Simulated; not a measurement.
In DFT-PBE+D3(BJ) with PAW potentials, MoSe$_{2}$ in the hexagonal phase (P6_3/mmc; Mo on 2d, Se on 4f) relaxes to a = 3.277 Å, c = 12.733 Å. Mo has 6 nearest neighbours from 2.53 Å (trigonal prismatic); Se has 3 nearest neighbours from 2.53 Å (trigonal pyramidal). Its formation energy from the elements is -0.68 eV/atom, with no fitted shifts.

The Kohn–Sham gap is 0.74 eV (indirect). The valence maximum lies at Γ and the conduction minimum on the K–Γ line, 45 % of the way from K (6 equivalent valleys). The screened hybrid HSE06 puts the gap at 1.21 eV. Gap from PBE+D3(BJ) with spin–orbit coupling: 0.73 eV. The electron mass is 0.47, 0.47, 0.67 mₑ (principal values). The hole mass is 0.75, 0.75, 1.6 mₑ (principal values).

An equation-of-state fit gives a bulk modulus of 45.4 GPa. The relaxed-ion elastic constants in GPa are C11 = 185, C12 = 40.9, C13 = 13.1, C33 = 64.7, C44 = 22.2. The elastic constants imply a Debye temperature near 293 K. Perturbation theory gives ε∞ = 17.0 (xx = yy), 8.88 (zz). Letting the ions move raises it to ε0 = 17.6 (xx = yy), 9.02 (zz). Born charges are Mo -1.56, Se +0.78 e. The phonon dispersion is stable (no imaginary branch). Without the LO–TO term the highest mode at Γ lies at 10.49 THz. Bader charges are Mo +0.96, Se -0.48 e.

Measured, for comparison: gap (eV) 1.09 [bulk 2H; room temperature; as given in Carlos M. O. Bastos, Rafael Besse, Juarez L. F. Da Silva et al., Physical Review Materials (2019), arXiv:1903.08112] against 0.74 (0.73 with spin–orbit coupling); HSE06 1.21; a (Å) 3.289 [room temperature; 300 K; as given in arXiv:1605.07067] against 3.277; c (Å) 12.927 [room temperature; 300 K; as given in arXiv:1605.07067] against 12.733. The calculation is for a static lattice.

The PBE+D3(BJ) relaxation kept the symmetry of its start. The run is not spin-polarised. The references are the lowest solids computed at this level, not always the standard phases. Spin–orbit coupling is left out wherever it is not named.

Potentials: the later of the program's two PAW sets.
